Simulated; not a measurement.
## CaCl2 (Pnnm, No. 58)

The numbers are results of rVV10 (PAW), not measurements.

Settings: plane-wave cutoff 520 eV, 8×6×6 k mesh (along the axes of the cell as run), Fermi–Dirac smearing 0.01 eV, scalar-relativistic PAW data made under PBE.

Cell (relaxed at this level):

```yaml
crystal:
  lattice:
    - [4.13971, 0.00000, 0.00000]
    - [0.00000, 6.16218, 0.00000]
    - [0.00000, 0.00000, 6.48367]
  atoms:
    - { symbol: Ca, position: [0.00000, 0.00000, 0.00000] }
    - { symbol: Ca, position: [0.50000, 0.50000, 0.50000] }
    - { symbol: Cl, position: [0.00000, 0.25838, 0.34413] }
    - { symbol: Cl, position: [0.50000, 0.75838, 0.15587] }
    - { symbol: Cl, position: [0.50000, 0.24162, 0.84413] }
    - { symbol: Cl, position: [0.00000, 0.74162, 0.65587] }
```

| Quantity | Result |
|---|---|
| bulk modulus | 27.8 GPa |
| band gap | 5.29 eV (direct) |
| pressure derivative B′ of the bulk modulus | 7.5 |

Measured, for comparison: band gap 6.9 eV (temperature not stated, no zero-point or thermal correction; as tabulated in Aguado et al. (1999), arXiv:cond-mat/9901145). Computed (rounded) less measured: band gap -1.61 eV.

Note: the bulk modulus comes from volumes at which shape and atoms were relaxed.
